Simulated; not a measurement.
**H₂ClO (doublet): one geometry, many settings at distance Cl1–H2 along a hydrogen transfer = 1.318 Å**

What do other methods and options give for H₂ClO (doublet) at this geometry, and how long do they take?

Computed with an electronic-structure code, Gaussian basis. Level: the settings change from run to run.

10 further runs of the same task are left out: 2 for a mislabelled method, 2 for a known fault of the program, 4 that didn't finish, 2 set aside as unsound or not needed.

## Step 1: The system

The geometry derives from fragments relaxed apart (PBE0/def2-TZVP) and kept rigid, so it is no stationary point. A hydrogen atom is moved between rigid fragments.

4 atoms, charge 0, spin multiplicity 2.

Atoms are counted from 1 here; the program's logs count them from 0.

Bond lengths: Cl1–H2 1.318 Å, H2–O3 1.228 Å, O3–H4 0.973 Å. Angles: Cl1–H2–O3 180.0°, H2–O3–H4 105.0°.

## Step 2: BCCD(T) on UHF/6-31G

Input file in.yaml:

```yaml
crystal:
  periodic: [false, false, false]
  atoms:
    - {symbol: Cl, position_ang: [-0.839432, 0.017719, 0.000000]}
    - {symbol: H, position_ang: [0.478568, 0.017719, 0.000000]}
    - {symbol: O, position_ang: [1.706568, 0.017719, 0.000000]}
    - {symbol: H, position_ang: [1.958426, -0.922231, 0.000000]}
basis:
  gaussian: {orbitals: 6-31G}
magnetization: {spin_polarized: true, initial_magnetization: 1}
correlation: {method: bccd_t, electrons: valence}
```

Command:

```sh
$ dft run in.yaml --threads 1 --pin off --events-out ev --progress --plain --max-ram 2393MiB
```

The program printed:

```text
Functional definition: HF
  name "HF"
  cite "Fock, Z. Phys. 61, 126 (1930) doi:10.1007/BF01340294"
  parent pbe
  exchange = exact_x
  correlation = 0
279 factors; integrals over basis functions are off by at most 3.1e-4 eV
mean field evaluation 1: about -14566.4365 eV, gradient 1.6e1 eV
mean field evaluation 2: about -14566.4391 eV, gradient 1.6e1 eV
mean field evaluation 4: about -14567.9805 eV, gradient 2.4e0 eV
mean field evaluation 8: about -14568.1303 eV, gradient 1.4e-1 eV
mean field evaluation 16: about -14567.9766 eV, gradient 2.4e0 eV
mean field evaluation 32: about -14565.5887 eV, gradient 6.3e0 eV
mean field evaluation 64: about -14568.1305 eV, gradient 6.1e-2 eV
mean field evaluation 96: about -14568.0611 eV, gradient 1.5e-1 eV
mean field evaluation 128: about -14565.9294 eV, gradient 6.5e-2 eV
mean field evaluation 160: about -14565.9834 eV, gradient 7.0e-1 eV
mean field evaluation 192: about -14565.4254 eV, gradient 4.2e0 eV
mean field evaluation 224: about -14563.6640 eV, gradient 1.8e1 eV
mean field evaluation 256: about -14565.9279 eV, gradient 6.5e-4 eV
mean field -14568.13059420 eV, -535.3689247031 hartree, gradient 9.2e-6 eV, S^2 0.773734; 12 other end points of the search recorded, 0 dependent functions left out
determinant -14568.13059420 eV, -535.3689247031 hartree, with singles and doubles -14572.69603783 eV, -535.5367016620 hartree
determinant -14568.06130857 eV, -535.3663785034 hartree, with singles and doubles -14572.29704512 eV, -535.5220389505 hartree
determinant -14566.01393926 eV, -535.2911390690 hartree, with singles and doubles -14570.54523580 eV, -535.4576611452 hartree
determinant -14565.98715722 eV, -535.2901548471 hartree, with singles and doubles -14571.39684562 eV, -535.4889572288 hartree
determinant -14565.92789261 eV, -535.2879769129 hartree, with singles and doubles -14570.65423494 eV, -535.4616667900 hartree
determinant -14568.13059420 eV, -535.3689247031 hartree, with singles and doubles -14572.69666250 eV, -535.5367246185 hartree
determinant -14568.06130857 eV, -535.3663785034 hartree, with singles and doubles -14572.30330925 eV, -535.5222691530 hartree
6 core orbitals not correlated: weight in the atoms' cores, before any rotation towards them, 1.000 or more for the frozen orbitals, at most 0.000 for the correlated occupied ones
reference -14568.13059420 eV, -535.3689247031 hartree; 8, 7 occupied and 12, 13 virtual orbitals, 279 factors
second order -4.03042627 eV of doubles, -0.00000000 eV of singles
cycle   1  -4.54985352 eV  change    1.6e-2 eV  update   1.1e-2
cycle   2  -4.55002809 eV  change   -1.7e-4 eV  update   2.7e-3
cycle   3  -4.54879462 eV  change    1.2e-3 eV  update   1.3e-3
cycle   4  -4.54822190 eV  change    5.7e-4 eV  update   7.4e-4
cycle   5  -4.54857288 eV  change   -3.5e-4 eV  update   3.3e-4
cycle   6  -4.54858759 eV  change   -1.5e-5 eV  update   1.4e-4
cycle   7  -4.54862424 eV  change   -3.7e-5 eV  update   6.3e-5
cycle   8  -4.54863303 eV  change   -8.8e-6 eV  update   3.2e-5
cycle   9  -4.54863021 eV  change    2.8e-6 eV  update   1.3e-5
perturbative correction -0.06993478 eV, -0.0025700556 hartree
Total energy: -14572.74915918 eV, -535.5386538358 hartree
```

It took 1.5 s on 1 thread of Arm Neoverse V2, shared host.

From the report: ⟨S²⟩ of the determinant 0.774 (pure doublet: 0.75); correlation -4.6186 eV; largest double amplitude 0.06.

## Step 3: MRCISD+Q(relaxed)(3,2)/6-31G

in.yaml, as its differences from that of step 2:

```diff
@@ -9,3 +9,3 @@
   gaussian: {orbitals: 6-31G}
-magnetization: {spin_polarized: true, initial_magnetization: 1}
-correlation: {method: bccd_t, electrons: valence}
+magnetization: {spin_polarized: false, initial_magnetization: 1}
+correlation: {method: fic_mrcisd_q_relaxed, electrons: valence, active_space: {window: {electrons: 3, orbitals: 2}}}
```

The command is unchanged.

The program printed:

```text
Functional definition: HF
  name "HF"
  cite "Fock, Z. Phys. 61, 126 (1930) doi:10.1007/BF01340294"
  parent pbe
  exchange = exact_x
  correlation = 0
279 factors; integrals over basis functions are off by at most 3.1e-4 eV
mean field evaluation 1: about -14566.3138 eV, gradient 2.1e1 eV
mean field evaluation 2: about -14566.3161 eV, gradient 2.1e1 eV
mean field evaluation 4: about -14567.7504 eV, gradient 2.4e0 eV
mean field evaluation 8: about -14567.9558 eV, gradient 2.8e-1 eV
mean field evaluation 16: about -14565.8303 eV, gradient 4.1e0 eV
mean field evaluation 32: about -14568.0153 eV, gradient 4.0e-3 eV
mean field evaluation 64: about -14567.9575 eV, gradient 1.2e-6 eV
mean field evaluation 96: about -14567.7474 eV, gradient 2.4e0 eV
mean field -14568.01529194 eV, -535.3646874234 hartree, gradient 7.7e-6 eV, S^2 0.750000; 7 other end points of the search recorded, 0 dependent functions left out
reference -14568.01529194 eV, -535.3646874234 hartree; 14, 13 occupied and 12, 13 virtual orbitals, 279 factors
state -14568.01529194 eV, -535.3646874234 hartree
contracted CI cycle   1: correlation 0.00000000 eV, 0.0000000000 hartree, residual 1.83e1 eV
contracted CI cycle   2: correlation -3.91420948 eV, -0.1438445454 hartree, residual 2.60e0 eV
contracted CI cycle   3: correlation -4.03134251 eV, -0.1481491048 hartree, residual 8.47e-1 eV
contracted CI cycle   4: correlation -4.04272380 eV, -0.1485673593 hartree, residual 2.76e-1 eV
contracted CI cycle   5: correlation -4.04596049 eV, -0.1486863056 hartree, residual 2.27e-1 eV
contracted CI cycle   6: correlation -4.04766621 eV, -0.1487489897 hartree, residual 1.21e-1 eV
contracted CI cycle   7: correlation -4.04796278 eV, -0.1487598884 hartree, residual 3.18e-2 eV
contracted CI cycle   8: correlation -4.04798080 eV, -0.1487605506 hartree, residual 8.12e-3 eV
contracted CI cycle   9: correlation -4.04798182 eV, -0.1487605882 hartree, residual 2.07e-3 eV
contracted CI cycle  10: correlation -4.04798191 eV, -0.1487605912 hartree, residual 7.30e-4 eV
state -14568.01529194 eV, -535.3646874234 hartree; corrected -14572.30912157 eV, -535.5224827518 hartree
state -14567.95751406 eV, -535.3625641256 hartree
contracted CI cycle   1: correlation 0.00000000 eV, 0.0000000000 hartree, residual 1.89e1 eV
contracted CI cycle   2: correlation -4.16009200 eV, -0.1528805611 hartree, residual 3.29e0 eV
contracted CI cycle   3: correlation -4.36788738 eV, -0.1605169004 hartree, residual 1.31e0 eV
contracted CI cycle   4: correlation -4.40248825 eV, -0.1617884589 hartree, residual 4.82e-1 eV
contracted CI cycle   5: correlation -4.40911191 eV, -0.1620318740 hartree, residual 2.72e-1 eV
contracted CI cycle   6: correlation -4.41060228 eV, -0.1620866443 hartree, residual 1.29e-1 eV
contracted CI cycle   7: correlation -4.41092748 eV, -0.1620985949 hartree, residual 5.20e-2 eV
contracted CI cycle   8: correlation -4.41098890 eV, -0.1621008524 hartree, residual 2.16e-2 eV
contracted CI cycle   9: correlation -4.41100287 eV, -0.1621013654 hartree, residual 1.06e-2 eV
contracted CI cycle  10: correlation -4.41100516 eV, -0.1621014497 hartree, residual 3.18e-3 eV
contracted CI cycle  11: correlation -4.41100536 eV, -0.1621014573 hartree, residual 8.24e-4 eV
state -14567.95751406 eV, -535.3625641256 hartree; corrected -14572.70928658 eV, -535.5371885448 hartree
state -14567.95751406 eV, -535.3625641256 hartree; corrected -14572.70928658 eV, -535.5371885448 hartree
the orbitals are reached from a further start. From the first start the search ends at -14568.01529194 eV, -535.3646874234 hartree
WARN: 1 active orbitals are nearly empty or full. The corrections depend on them more than the energy does, and are more stable in an active space without them
WARN: the results are in doubt because another end's mean lies 0.058 eV lower, and its corrected mean 0.400 eV higher
Total energy: -14572.70928658 eV, -535.5371885448 hartree
In doubt: another end's mean lies 0.058 eV lower, and its corrected mean 0.400 eV higher
```

It took 0.97 s on 1 thread of Arm Neoverse V2, shared host.

From the report: 2 determinants; active occupations 2.00, 1.00. The program marks this result as in doubt; its last lines say why.

## Step 4: CASCI(1,4)/6-31G

in.yaml, as its differences from that of step 3:

```diff
@@ -10,2 +10,2 @@
 magnetization: {spin_polarized: false, initial_magnetization: 1}
-correlation: {method: fic_mrcisd_q_relaxed, electrons: valence, active_space: {window: {electrons: 3, orbitals: 2}}}
+correlation: {active_space: {window: {electrons: 1, orbitals: 4}, fixed_orbitals: true, states: [{multiplicity: 2, weights: [1, 1, 1]}], root: 2}}
```

Same command.

The program printed:

```text
Functional definition: HF
  name "HF"
  cite "Fock, Z. Phys. 61, 126 (1930) doi:10.1007/BF01340294"
  parent pbe
  exchange = exact_x
  correlation = 0
474 factors; integrals over basis functions are off by at most 8.7e-8 eV
mean field evaluation 1: about -14566.3138 eV, gradient 2.1e1 eV
mean field evaluation 2: about -14566.3162 eV, gradient 2.1e1 eV
mean field evaluation 4: about -14567.7506 eV, gradient 2.4e0 eV
mean field evaluation 8: about -14567.9559 eV, gradient 2.8e-1 eV
mean field evaluation 16: about -14565.8305 eV, gradient 4.1e0 eV
mean field evaluation 32: about -14568.0154 eV, gradient 4.0e-3 eV
mean field evaluation 64: about -14567.9576 eV, gradient 1.2e-6 eV
mean field evaluation 96: about -14567.7474 eV, gradient 2.4e0 eV
mean field -14568.01541806 eV, -535.3646920581 hartree, gradient 7.7e-6 eV, S^2 0.750000; 7 other end points of the search recorded, 0 dependent functions left out
reference -14568.01541806 eV, -535.3646920581 hartree; 14, 13 occupied and 12, 13 virtual orbitals, 474 factors
state -14568.01541806 eV, -535.3646920581 hartree
state -14553.47429826 eV, -534.8303157619 hartree
state -14545.46593396 eV, -534.5360138020 hartree
Total energy: -14545.46593396 eV, -534.5360138020 hartree
```

Wall time 0.45 s (1 thread of Arm Neoverse V2, shared host).


## Step 5: MRCISD+Q(relaxed)(1,4)/6-31G

in.yaml, as its differences from that of step 4:

```diff
@@ -10,2 +10,2 @@
 magnetization: {spin_polarized: false, initial_magnetization: 1}
-correlation: {active_space: {window: {electrons: 1, orbitals: 4}, fixed_orbitals: true, states: [{multiplicity: 2, weights: [1, 1, 1]}], root: 2}}
+correlation: {method: fic_mrcisd_q_relaxed, electrons: outside_noble_gas, active_space: {window: {electrons: 1, orbitals: 4}}}
```

The command is unchanged.

The program printed:

```text
Functional definition: HF
  name "HF"
  cite "Fock, Z. Phys. 61, 126 (1930) doi:10.1007/BF01340294"
  parent pbe
  exchange = exact_x
  correlation = 0
279 factors; integrals over basis functions are off by at most 3.1e-4 eV
mean field evaluation 1: about -14566.3138 eV, gradient 2.1e1 eV
mean field evaluation 2: about -14566.3161 eV, gradient 2.1e1 eV
mean field evaluation 4: about -14567.7504 eV, gradient 2.4e0 eV
mean field evaluation 8: about -14567.9558 eV, gradient 2.8e-1 eV
mean field evaluation 16: about -14565.8303 eV, gradient 4.1e0 eV
mean field evaluation 32: about -14568.0153 eV, gradient 4.0e-3 eV
mean field evaluation 64: about -14567.9575 eV, gradient 1.2e-6 eV
mean field evaluation 96: about -14567.7474 eV, gradient 2.4e0 eV
mean field -14568.01529194 eV, -535.3646874234 hartree, gradient 7.7e-6 eV, S^2 0.750000; 7 other end points of the search recorded, 0 dependent functions left out
reference -14568.01529194 eV, -535.3646874234 hartree; 14, 13 occupied and 12, 13 virtual orbitals, 279 factors
state -14568.01529194 eV, -535.3646874234 hartree
contracted CI cycle   1: correlation 0.00000000 eV, 0.0000000000 hartree, residual 1.83e1 eV
contracted CI cycle   2: correlation -3.90317874 eV, -0.1434391730 hartree, residual 2.68e0 eV
contracted CI cycle   3: correlation -4.03037388 eV, -0.1481135082 hartree, residual 8.53e-1 eV
contracted CI cycle   4: correlation -4.04203210 eV, -0.1485419400 hartree, residual 2.91e-1 eV
contracted CI cycle   5: correlation -4.04545612 eV, -0.1486677704 hartree, residual 2.39e-1 eV
contracted CI cycle   6: correlation -4.04733339 eV, -0.1487367587 hartree, residual 1.32e-1 eV
contracted CI cycle   7: correlation -4.04770337 eV, -0.1487503553 hartree, residual 3.88e-2 eV
contracted CI cycle   8: correlation -4.04773249 eV, -0.1487514255 hartree, residual 1.08e-2 eV
contracted CI cycle   9: correlation -4.04773434 eV, -0.1487514934 hartree, residual 2.84e-3 eV
contracted CI cycle  10: correlation -4.04773451 eV, -0.1487514995 hartree, residual 1.04e-3 eV
state -14568.01529194 eV, -535.3646874234 hartree; corrected -14572.30885056 eV, -535.5224727925 hartree
state -14567.95751406 eV, -535.3625641256 hartree
contracted CI cycle   1: correlation 0.00000000 eV, 0.0000000000 hartree, residual 1.89e1 eV
contracted CI cycle   2: correlation -4.16450048 eV, -0.1530425697 hartree, residual 3.30e0 eV
contracted CI cycle   3: correlation -4.37259353 eV, -0.1606898482 hartree, residual 1.26e0 eV
contracted CI cycle   4: correlation -4.40391377 eV, -0.1618408461 hartree, residual 4.42e-1 eV
contracted CI cycle   5: correlation -4.40945979 eV, -0.1620446583 hartree, residual 2.22e-1 eV
contracted CI cycle   6: correlation -4.41055863 eV, -0.1620850400 hartree, residual 8.74e-2 eV
contracted CI cycle   7: correlation -4.41071945 eV, -0.1620909500 hartree, residual 3.18e-2 eV
contracted CI cycle   8: correlation -4.41074544 eV, -0.1620919051 hartree, residual 1.58e-2 eV
contracted CI cycle   9: correlation -4.41075161 eV, -0.1620921321 hartree, residual 6.60e-3 eV
contracted CI cycle  10: correlation -4.41075250 eV, -0.1620921648 hartree, residual 2.25e-3 eV
contracted CI cycle  11: correlation -4.41075260 eV, -0.1620921684 hartree, residual 6.40e-4 eV
state -14567.95751406 eV, -535.3625641256 hartree; corrected -14572.70692097 eV, -535.5371016102 hartree
state -14567.95751406 eV, -535.3625641256 hartree; corrected -14572.70692097 eV, -535.5371016102 hartree
WARN: 3 active orbitals are nearly empty or full. The corrections depend on them more than the energy does, and are more stable in an active space without them
WARN: the results are in doubt because another end's mean lies 0.058 eV lower, and its corrected mean 0.398 eV higher
Total energy: -14572.70692097 eV, -535.5371016102 hartree
In doubt: another end's mean lies 0.058 eV lower, and its corrected mean 0.398 eV higher
```

Run time: 2 s. Hardware: 1 thread of Arm Neoverse V2, shared host.

From the report: 4 determinants; active occupations 1.00, 0.00, 0.00, 0.00. The program marks this result as in doubt; its last lines say why.

## Step 6: CCSDT/STO-3G

Input file in.yaml:

```yaml
crystal:
  periodic: [false, false, false]
  atoms:
    - {symbol: Cl, position_ang: [-0.839432, 0.017719, 0.000000]}
    - {symbol: H, position_ang: [0.478568, 0.017719, 0.000000]}
    - {symbol: O, position_ang: [1.706568, 0.017719, 0.000000]}
    - {symbol: H, position_ang: [1.958426, -0.922231, 0.000000]}
basis:
  gaussian: {orbitals: STO-3G}
magnetization: {spin_polarized: true, initial_magnetization: 1}
hamiltonian: {xc: {name: PBE}}
correlation: {method: ccsdt, electrons: valence, diis_vectors: 2}
accuracy: high
output: {forces: true}
```

Same command.

The program printed:

```text
Functional definition: PBE
  name "PBE"
  cite "Perdew, Burke & Ernzerhof, Phys. Rev. Lett. 77, 3865 (1996) doi:10.1103/PhysRevLett.77.3865"
  parent pbe
  parameter kappa = 0.804
  parameter beta = 0.06672455060314922
  exchange = pbe_x(kappa = kappa, mu = beta*pi^2/3)
  correlation = pbe_c(beta = beta)
248 factors; integrals over basis functions are off by at most 5.4e-8 eV
mean field evaluation 1: about -14425.2507 eV, gradient 9.8e0 eV
mean field evaluation 2: about -14425.2358 eV, gradient 9.8e0 eV
mean field evaluation 4: about -14426.1186 eV, gradient 6.2e0 eV
mean field evaluation 8: about -14426.4719 eV, gradient 9.8e-1 eV
mean field evaluation 16: about -14426.4809 eV, gradient 3.6e-4 eV
mean field evaluation 32: about -14426.2107 eV, gradient 3.2e-2 eV
mean field evaluation 64: about -14426.2619 eV, gradient 4.3e0 eV
mean field evaluation 96: about -14426.4336 eV, gradient 7.4e-1 eV
mean field evaluation 128: about -14426.4787 eV, gradient 1.3e-1 eV
mean field evaluation 160: about -14420.2561 eV, gradient 1.7e1 eV
mean field -14426.48087904 eV, -530.1633936846 hartree, gradient 3.2e-8 eV, S^2 0.750741; 13 other end points of the search recorded, 0 dependent functions left out
6 core orbitals not correlated: weight in the atoms' cores, before any rotation towards them, 1.000 or more for the frozen orbitals, at most 0.000 for the correlated occupied ones
reference -14406.57096058 eV, -529.4317176767 hartree; 8, 7 occupied and 2, 3 virtual orbitals, 248 factors
second order -1.57151642 eV of doubles, -0.79032356 eV of singles
cycle   1  -2.34139464 eV  change   -4.6e-1 eV  update   8.6e-2
cycle   2  -2.54481086 eV  change   -2.0e-1 eV  update   5.4e-2
cycle   3  -2.85131533 eV  change   -3.1e-1 eV  update   3.8e-2
cycle   4  -2.80515444 eV  change    4.6e-2 eV  update   1.4e-2
cycle   5  -2.84753299 eV  change   -4.2e-2 eV  update   7.1e-3
cycle   6  -2.83947475 eV  change    8.1e-3 eV  update   2.7e-3
cycle   7  -2.83506191 eV  change    4.4e-3 eV  update   1.5e-3
cycle   8  -2.83500745 eV  change    5.4e-5 eV  update   4.7e-4
cycle   9  -2.83511350 eV  change   -1.1e-4 eV  update   3.1e-4
cycle  10  -2.83476877 eV  change    3.4e-4 eV  update   1.5e-4
cycle  11  -2.83455276 eV  change    2.2e-4 eV  update   8.7e-5
cycle  12  -2.83434816 eV  change    2.0e-4 eV  update   5.6e-5
cycle  13  -2.83426168 eV  change    8.6e-5 eV  update   3.4e-5
cycle  14  -2.83424799 eV  change    1.4e-5 eV  update   2.1e-5
cycle  15  -2.83424510 eV  change    2.9e-6 eV  update   1.3e-5
cycle  16  -2.83425181 eV  change   -6.7e-6 eV  update   7.0e-6
cycle  17  -2.83425895 eV  change   -7.1e-6 eV  update   4.4e-6
cycle  18  -2.83426488 eV  change   -5.9e-6 eV  update   3.1e-6
cycle  19  -2.83426695 eV  change   -2.1e-6 eV  update   2.0e-6
cycle  20  -2.83426853 eV  change   -1.6e-6 eV  update   1.5e-6
cycle  21  -2.83427030 eV  change   -1.8e-6 eV  update   1.1e-6
cycle  22  -2.83427093 eV  change   -6.3e-7 eV  update   7.3e-7
cycle  23  -2.83427118 eV  change   -2.4e-7 eV  update   4.8e-7
cycle  24  -2.83427169 eV  change   -5.1e-7 eV  update   3.0e-7
cycle  25  -2.83427161 eV  change    8.4e-8 eV  update   1.8e-7
cycle  26  -2.83427152 eV  change    8.3e-8 eV  update   1.3e-7
cycle  27  -2.83427143 eV  change    9.8e-8 eV  update   5.6e-8
cycle  28  -2.83427143 eV  change   -9.0e-9 eV  update   7.0e-8
cycle  29  -2.83427058 eV  change    8.5e-7 eV  update   2.3e-7
cycle  30  -2.83427045 eV  change    1.3e-7 eV  update   1.1e-7
cycle  31  -2.83427014 eV  change    3.1e-7 eV  update   9.4e-8
cycle  32  -2.83427003 eV  change    1.1e-7 eV  update   5.5e-8
cycle  33  -2.83426998 eV  change    5.6e-8 eV  update   3.2e-8
cycle  34  -2.83426997 eV  change    1.1e-8 eV  update   1.5e-8
cycle  35  -2.83426997 eV  change   -3.3e-9 eV  update   7.1e-9
cycle  36  -2.83426997 eV  change   -2.8e-9 eV  update   4.3e-9
cycle  37  -2.83426997 eV  change  -8.6e-10 eV  update   2.6e-9
cycle  38  -2.83426997 eV  change  -6.4e-10 eV  update   2.0e-9
cycle  39  -2.83426997 eV  change   -1.0e-9 eV  update   1.5e-9
cycle  40  -2.83426998 eV  change  -8.0e-10 eV  update   1.1e-9
cycle  41  -2.83426998 eV  change   -1.2e-9 eV  update  7.7e-10
cycle  42  -2.83426998 eV  change  -8.1e-10 eV  update  4.5e-10
WARN: these amplitudes may be one of several solutions (largest doubles amplitude 0.05, level shift 5.07 eV)
the calculation of the forces begins
Total energy: -14409.40523055 eV, -529.5358751772 hartree
Atom 0 at    -0.839432     0.017719     0.000000 Å, force    -4.614502    -0.075325    -0.000000 eV/Å
Atom 1 at     0.478568     0.017719     0.000000 Å, force     0.464337     0.223613     0.000000 eV/Å
Atom 2 at     1.706568     0.017719     0.000000 Å, force     3.001262     3.810654    -0.000000 eV/Å
Atom 3 at     1.958426    -0.922231     0.000000 Å, force     1.148903    -3.958942    -0.000000 eV/Å
Dipole moment:     1.024950    -0.318932    -0.000000 e Å
```

It took 8 s on 1 thread of Arm Neoverse V2, shared host.

From the report: ⟨S²⟩ of the determinant 0.751 (pure doublet: 0.75); correlation -2.8343 eV; T1 0.085; largest double amplitude 0.05. The orbitals are Kohn-Sham ones, so correlation energy and T1 don't compare with those on Hartree-Fock orbitals. The report flags that the cluster equations may have other roots.

(Continued in part 2 of 2.)
